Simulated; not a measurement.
# C4H6O3: one molecule under many settings

Aim: run C4H6O3 under a spread of inputs, and see what each costs and gives.

Program: an electronic-structure code, Gaussian basis. Level of theory: the settings change from run to run. These are calculated values, not measurements.

**1. The geometry**

An earlier PBE0-D4 in a triple-zeta def2 set relaxation fixed the geometry.

SMILES `CO/C(O)=C/C=O`, 13 atoms, charge 0, spin multiplicity 1.

Atoms are counted from 1 here; the program's logs count them from 0.

Bond lengths: C1–O2 1.418 Å, C1–H8 1.087 Å, C1–H9 1.092 Å, C1–H10 1.092 Å, O2–C3 1.332 Å, C3–O4 1.332 Å, C3–C5 1.350 Å, O4–H11 0.964 Å, C5–C6 1.444 Å, C5–H12 1.080 Å, C6–O7 1.213 Å, C6–H13 1.108 Å. Angles: O2–C1–H8 105.9°, O2–C1–H9 110.6°, O2–C1–H10 110.6°, H8–C1–H9 109.9°, H8–C1–H10 109.9°, H9–C1–H10 109.8°, C1–O2–C3 118.2°, O2–C3–O4 110.7°, O2–C3–C5 126.5°, O4–C3–C5 122.7°, C3–O4–H11 108.2°, C3–C5–C6 122.4°, C3–C5–H12 120.1°, C6–C5–H12 117.5°, C5–C6–O7 123.9°, C5–C6–H13 115.7°, O7–C6–H13 120.5°.

**2. B2GP-PLYP/aug-cc-pVDZ**

This run has relativity set to scalar.

Contents of in.yaml:

```yaml
crystal:
  periodic: [false, false, false]
  atoms:
    - {symbol: C, position_ang: [-1.712623, 0.142038, -1.086027]}
    - {symbol: O, position_ang: [-1.184663, -0.819427, -0.186714]}
    - {symbol: C, position_ang: [0.006314, -0.582443, 0.360816]}
    - {symbol: O, position_ang: [0.357552, -1.576736, 1.174138]}
    - {symbol: C, position_ang: [0.786164, 0.500043, 0.151623]}
    - {symbol: C, position_ang: [2.068335, 0.665550, 0.794372]}
    - {symbol: O, position_ang: [2.789642, 1.625558, 0.626225]}
    - {symbol: H, position_ang: [-2.674571, -0.249223, -1.408406]}
    - {symbol: H, position_ang: [-1.052996, 0.265419, -1.947801]}
    - {symbol: H, position_ang: [-1.850442, 1.102579, -0.584664]}
    - {symbol: H, position_ang: [-0.346237, -2.236053, 1.164676]}
    - {symbol: H, position_ang: [0.459256, 1.283013, -0.516586]}
    - {symbol: H, position_ang: [2.374570, -0.154916, 1.473050]}
basis:
  gaussian: {orbitals: aug-cc-pVDZ}
hamiltonian: {xc: {name: B2GP-PLYP}, pseudopotentials: {relativity: scalar}}
```

Launch:

```sh
dft run in.yaml --threads 4 --pin off --events-out ev --progress --plain --max-ram 11315MiB
```

What it wrote:

```text
Functional definition: B2GP-PLYP
  name "B2GP-PLYP"
  cite "Karton, Tarnopolsky, Lamère, Schatz & Martin, J. Phys. Chem. A 112, 12868 (2008) doi:10.1021/jp801805p"
  cite "Becke, Phys. Rev. A 38, 3098 (1988) doi:10.1103/PhysRevA.38.3098"
  cite "Lee, Yang & Parr, Phys. Rev. B 37, 785 (1988) doi:10.1103/PhysRevB.37.785"
  parameter a = 0.65
  parameter c = 0.36
  exchange = (1 - a)*b88_x + a*exact_x
  correlation = (1 - c)*lyp_c + c*(mp2_os + mp2_ss)
2115 factors; integrals over basis functions are off by at most 6.8e-4 eV
mean field evaluation 1: about -10361.5617 eV, gradient 5.6e1 eV
mean field evaluation 2: about -10361.6231 eV, gradient 5.6e1 eV
mean field evaluation 4: about -10367.9647 eV, gradient 9.9e0 eV
mean field evaluation 8: about -10368.1804 eV, gradient 8.0e-1 eV
mean field evaluation 16: about -10368.1827 eV, gradient 1.8e-4 eV
mean field -10368.18265429 eV, -381.0236847387 hartree, gradient 5.5e-6 eV, S^2 0.000000; 0 other end points of the search recorded, 0 dependent functions left out
7 core orbitals not correlated: weight in the atoms' cores, before any rotation towards them, 1.000 or more for the frozen orbitals, at most 0.000 for the correlated occupied ones
reference -10368.18281151 eV, -381.0236905163 hartree; 20, 20 occupied and 188, 188 virtual orbitals, 2115 factors
second order -35.84613230 eV of doubles, -0.00000000 eV of singles
Total energy: -10381.08741914 eV, -381.4979260997 hartree
Relativity: scalar
```

Run time: 9 s. Hardware: 4 threads of Arm Neoverse V2, shared host; peak memory 0.76 GiB.

**3. SVWN5/cc-pVTZ-DK**

Options: atoms shaken by 0.03 Å, a grid of angular degree 11.

Contents of in.yaml:

```yaml
crystal:
  periodic: [false, false, false]
  atoms:
    - {symbol: C, position_ang: [-1.691876, 0.121870, -1.063042]}
    - {symbol: O, position_ang: [-1.186398, -0.823883, -0.207196]}
    - {symbol: C, position_ang: [-0.019890, -0.597552, 0.380751]}
    - {symbol: O, position_ang: [0.391883, -1.534918, 1.104866]}
    - {symbol: C, position_ang: [0.824000, 0.496877, 0.117205]}
    - {symbol: C, position_ang: [2.083811, 0.615152, 0.803197]}
    - {symbol: O, position_ang: [2.808544, 1.604826, 0.623259]}
    - {symbol: H, position_ang: [-2.672549, -0.272549, -1.379825]}
    - {symbol: H, position_ang: [-1.074251, 0.269961, -1.941446]}
    - {symbol: H, position_ang: [-1.918950, 1.156360, -0.628341]}
    - {symbol: H, position_ang: [-0.319574, -2.196782, 1.119378]}
    - {symbol: H, position_ang: [0.457262, 1.313041, -0.483800]}
    - {symbol: H, position_ang: [2.409603, -0.169880, 1.516800]}
basis:
  gaussian: {orbitals: cc-pVTZ-DK, final_grid: {core_spheres: 5, valence_spheres: 4, degree: 11}}
hamiltonian: {xc: {name: SVWN5}}
```

Launched as before.

What it wrote:

```text
Functional definition: SVWN5
  name "SVWN5"
  cite "Dirac, Proc. Camb. Phil. Soc. 26, 376 (1930) doi:10.1017/S0305004100016108"
  cite "Slater, Phys. Rev. 81, 385 (1951) doi:10.1103/PhysRev.81.385"
  cite "Vosko, Wilk & Nusair, Can. J. Phys. 58, 1200 (1980) doi:10.1139/p80-159"
  exchange = slater_x
  correlation = vwn5_c
1521 factors; their error is unknown
mean field evaluation 1: about -10298.4833 eV, gradient 8.6e1 eV
mean field evaluation 2: about -10196.8335 eV, gradient 1.8e2 eV
mean field evaluation 4: about -10310.9082 eV, gradient 2.9e1 eV
mean field evaluation 8: about -10313.2072 eV, gradient 1.1e0 eV
mean field evaluation 16: about -10313.2232 eV, gradient 2.9e-2 eV
mean field -10313.22323871 eV, -379.0039634689 hartree, gradient 5.0e-5 eV, S^2 0.000000; 0 other end points of the search recorded, 0 dependent functions left out
reference -10313.22327963 eV, -379.0039649728 hartree; 27, 27 occupied and 267, 267 virtual orbitals, 1521 factors
Total energy: -10313.22327963 eV, -379.0039649728 hartree
Relativity: scalar
```

Wall time 1.4 s (4 threads of Arm Neoverse V2, shared host).

**4. BHLYP/pcseg-2**

Set apart from the defaults: unrestricted orbitals, atoms shaken by 0.08 Å, D4 dispersion.

Contents of in.yaml:

```yaml
crystal:
  periodic: [false, false, false]
  atoms:
    - {symbol: C, position_ang: [-1.744940, 0.023894, -1.162348]}
    - {symbol: O, position_ang: [-1.200152, -0.953297, -0.115925]}
    - {symbol: C, position_ang: [-0.069652, -0.501502, 0.301824]}
    - {symbol: O, position_ang: [0.397113, -1.483751, 1.157366]}
    - {symbol: C, position_ang: [0.722875, 0.370896, -0.093843]}
    - {symbol: C, position_ang: [2.049213, 0.719900, 0.806197]}
    - {symbol: O, position_ang: [2.767233, 1.632433, 0.558743]}
    - {symbol: H, position_ang: [-2.805875, -0.308359, -1.321057]}
    - {symbol: H, position_ang: [-1.043437, 0.263827, -2.055619]}
    - {symbol: H, position_ang: [-1.830877, 1.165108, -0.688086]}
    - {symbol: H, position_ang: [-0.368410, -2.398874, 1.173362]}
    - {symbol: H, position_ang: [0.386913, 1.201479, -0.395745]}
    - {symbol: H, position_ang: [2.387365, -0.282844, 1.403394]}
basis:
  gaussian: {orbitals: pcseg-2}
magnetization: {spin_polarized: true, initial_magnetization: 0}
hamiltonian: {xc: {name: BHLYP}, dispersion: d4}
output: {forces: true}
```

Same command.

What it wrote:

```text
Functional definition: BHLYP
  name "BHLYP"
  cite "Becke, J. Chem. Phys. 98, 1372 (1993) doi:10.1063/1.464304"
  cite "Becke, Phys. Rev. A 38, 3098 (1988) doi:10.1103/PhysRevA.38.3098"
  cite "Lee, Yang & Parr, Phys. Rev. B 37, 785 (1988) doi:10.1103/PhysRevB.37.785"
  parameter a = 0.5
  exchange = (1 - a)*b88_x + a*exact_x
  correlation = lyp_c
1566 factors; their error is unknown
mean field evaluation 1: about -10372.2312 eV, gradient 4.5e1 eV
mean field evaluation 2: about -10372.4795 eV, gradient 4.6e1 eV
mean field evaluation 4: about -10380.1464 eV, gradient 2.7e0 eV
mean field evaluation 8: about -10380.1770 eV, gradient 9.0e-2 eV
mean field evaluation 16: about -10380.2919 eV, gradient 1.2e-3 eV
mean field -10380.29188587 eV, -381.4686907911 hartree, gradient 2.8e-5 eV, S^2 0.000000; 0 other end points of the search recorded, 0 dependent functions left out
the calculation of the forces begins
reference -10380.29209067 eV, -381.4686983176 hartree; 27, 27 occupied and 267, 267 virtual orbitals, 1566 factors
Total energy: -10380.57312527 eV, -381.4790261487 hartree
Atom 0 at    -1.744940     0.023894    -1.162348 Å, force    -0.628027     2.497587     1.479045 eV/Å
Atom 1 at    -1.200152    -0.953297    -0.115925 Å, force    -2.944003     3.603514    -3.827404 eV/Å
Atom 2 at    -0.069652    -0.501502     0.301824 Å, force    -0.822773    -8.834441     3.547250 eV/Å
Atom 3 at     0.397113    -1.483751     1.157366 Å, force    -3.469519    -3.784665     0.446945 eV/Å
Atom 4 at     0.722875     0.370896    -0.093843 Å, force     7.741372     2.192263     3.706493 eV/Å
Atom 5 at     2.049213     0.719900     0.806197 Å, force    -0.349033    -4.425091    -2.339848 eV/Å
Atom 6 at     2.767233     1.632433     0.558743 Å, force    -0.831584    -0.035314     0.819899 eV/Å
Atom 7 at    -2.805875    -0.308359    -1.321057 Å, force     1.730410     0.242205    -0.394319 eV/Å
Atom 8 at    -1.043437     0.263827    -2.055619 Å, force    -1.418319    -1.600445     1.627112 eV/Å
Atom 9 at    -1.830877     1.165108    -0.688086 Å, force     0.155572    -3.393078    -0.780700 eV/Å
Atom 10 at    -0.368410    -2.398874     1.173362 Å, force     3.836196     4.977499    -0.270625 eV/Å
Atom 11 at     0.386913     1.201479    -0.395745 Å, force    -2.282533     5.752302    -3.400807 eV/Å
Atom 12 at     2.387365    -0.282844     1.403394 Å, force    -0.717757     2.807665    -0.613042 eV/Å
Dipole moment:    -1.010108    -0.410082    -0.241207 e Å
```

It took 11 s on 4 threads of Arm Neoverse V2, shared host; peak memory 1.1 GiB.

Largest force 9.555 eV/Å, dipole 5.36 D, ⟨S²⟩ 0.000.

**5. SPW92/pcseg-2**

Options: coordinates scaled by 1.12, density fitting with cc-pVTZ-jkfit, high accuracy.

Contents of in.yaml:

```yaml
crystal:
  periodic: [false, false, false]
  atoms:
    - {symbol: C, position_ang: [-1.918138, 0.159082, -1.216351]}
    - {symbol: O, position_ang: [-1.326823, -0.917758, -0.209119]}
    - {symbol: C, position_ang: [0.007071, -0.652336, 0.404114]}
    - {symbol: O, position_ang: [0.400459, -1.765945, 1.315034]}
    - {symbol: C, position_ang: [0.880503, 0.560048, 0.169817]}
    - {symbol: C, position_ang: [2.316535, 0.745416, 0.889697]}
    - {symbol: O, position_ang: [3.124399, 1.820625, 0.701372]}
    - {symbol: H, position_ang: [-2.995520, -0.279130, -1.577415]}
    - {symbol: H, position_ang: [-1.179355, 0.297270, -2.181538]}
    - {symbol: H, position_ang: [-2.072495, 1.234889, -0.654824]}
    - {symbol: H, position_ang: [-0.387785, -2.504380, 1.304437]}
    - {symbol: H, position_ang: [0.514367, 1.436975, -0.578576]}
    - {symbol: H, position_ang: [2.659518, -0.173506, 1.649816]}
basis:
  gaussian: {orbitals: pcseg-2, fitting: {mean_field: cc-pVTZ-jkfit}}
hamiltonian: {xc: {name: SPW92}}
accuracy: high
output: {forces: true}
```

Same command.

What it wrote:

```text
Functional definition: SPW92
  name "SPW92"
  cite "Dirac, Proc. Camb. Phil. Soc. 26, 376 (1930) doi:10.1017/S0305004100016108"
  cite "Slater, Phys. Rev. 81, 385 (1951) doi:10.1103/PhysRev.81.385"
  cite "Perdew & Wang, Phys. Rev. B 45, 13244 (1992) doi:10.1103/PhysRevB.45.13244"
  exchange = slater_x
  correlation = pw_c
733 factors; integrals over basis functions are off by at most 8.1e-1 eV
mean field evaluation 1: about -10290.2489 eV, gradient 8.0e1 eV
mean field evaluation 2: about -10169.9034 eV, gradient 1.9e2 eV
mean field evaluation 4: about -10299.7049 eV, gradient 3.7e1 eV
mean field evaluation 8: about -10303.2420 eV, gradient 3.4e0 eV
mean field evaluation 16: about -10303.2725 eV, gradient 1.1e-3 eV
mean field evaluation 32: about -10303.2725 eV, gradient 4.8e-8 eV
mean field -10303.27253267 eV, -378.6382817668 hartree, gradient 4.8e-8 eV, S^2 0.000000; 0 other end points of the search recorded, 0 dependent functions left out
the calculation of the forces begins
reference -10303.27253775 eV, -378.6382819532 hartree; 27, 27 occupied and 267, 267 virtual orbitals, 733 factors
Total energy: -10303.27253775 eV, -378.6382819532 hartree
Atom 0 at    -1.918138     0.159082    -1.216351 Å, force     0.409458    -0.001074     0.239257 eV/Å
Atom 1 at    -1.326823    -0.917758    -0.209119 Å, force     2.638591     2.533749    -0.025037 eV/Å
Atom 2 at     0.007071    -0.652336     0.404114 Å, force     0.326912     0.581046    -0.167145 eV/Å
Atom 3 at     0.400459    -1.765945     1.315034 Å, force    -3.469008     1.447296    -2.916542 eV/Å
Atom 4 at     0.880503     0.560048     0.169817 Å, force    -0.255837    -1.853383     0.984667 eV/Å
Atom 5 at     2.316535     0.745416     0.889697 Å, force     1.442357     3.110795    -1.065582 eV/Å
Atom 6 at     3.124399     1.820625     0.701372 Å, force    -4.799087    -6.066484     0.922978 eV/Å
Atom 7 at    -2.995520    -0.279130    -1.577415 Å, force     2.624418     0.795757     1.046424 eV/Å
Atom 8 at    -1.179355     0.297270    -2.181538 Å, force    -1.573746    -0.449108     2.341757 eV/Å
Atom 9 at    -2.072495     1.234889    -0.654824 Å, force     0.458647    -2.582817    -1.132255 eV/Å
Atom 10 at    -0.387785    -2.504380     1.304437 Å, force     2.258660     2.599135    -0.264487 eV/Å
Atom 11 at     0.514367     1.436975    -0.578576 Å, force     0.763407    -2.177466     1.773623 eV/Å
Atom 12 at     2.659518    -0.173506     1.649816 Å, force    -0.824772     2.062554    -1.737659 eV/Å
Dipole moment:    -1.171391    -0.566458    -0.336918 e Å
```

It took 3.8 s on 4 threads of Arm Neoverse V2, shared host.

Largest force 7.790 eV/Å, dipole 6.46 D.

[end of part 1 of 2]
